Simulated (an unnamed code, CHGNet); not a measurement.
# Volume per atom of rhombohedral A7 Sb: levels of theory against measurement

Reference value: 29.68 Å³/atom (measured, copied from a table, unchecked, extrapolated to 0 K and zero-point effects removed; as tabulated in Lejaeghere et al. (2013), arXiv:1204.2733).

Problem. What do CHGNet 0.3.0, LDA, PBE, r²SCAN+rVV10, HSE06 give, and how far is each from the reference?

Solution. 
| level (code) | value (Å³/atom) | error (%) |
|---|---|---|
| CHGNet 0.3.0 | 30.28 | +2.0 |
| LDA (unnamed code) | 29.13 | -1.9 |
| PBE (unnamed code) | 31.86 | +7.3 |
| r²SCAN+rVV10 (unnamed code) | 30.65 | +3.3 |
| HSE06 (unnamed code) | 31.14 | +4.9 |

Once the reference is moved by up to 2.0 % (a margin picked here for doubts on the reference and the settings) and values within 0.3 % count as equal, the nearest can be LDA (-1.9 %) or CHGNet 0.3.0 (+2.0 %). Farthest off among them: PBE (+7.3 %).

CHGNet 0.3.0: the cell relaxed almost to simple cubic (hexagonal axes a = 4.41 Å, c = 10.79 Å, atoms at 0.245 where simple cubic has 0.25), so the A7 distortion is nearly lost and the close volume doesn't mean a right structure. LDA: LDA has no dispersion term either, though it tends to give short spacings of layers, chains or molecules. PBE: for a layered or molecular solid the relaxed cell lies over 5 % above the published volume, where the minimum can be shallow. PBE, HSE06: the cell comes from a level without a dispersion term, which matters for the spacing of layers, chains or molecules. HSE06: exact exchange on metals is sensitive to the k mesh and can open a false gap. HSE06: the run warned that the count of filled bands differs between k points. Cutoffs and k meshes differ between the levels. The unnamed code's density-functional and Hartree–Fock values are scalar-relativistic unless marked +SOC, with PAW data made under PBE.

Machine-learned potentials (CHGNet 0.3.0) are trained on DFT data: a solid inside that data is no test of them.

Differences are worked out from the printed values.

The unnamed code is a quantum-chemistry and plane-wave program.
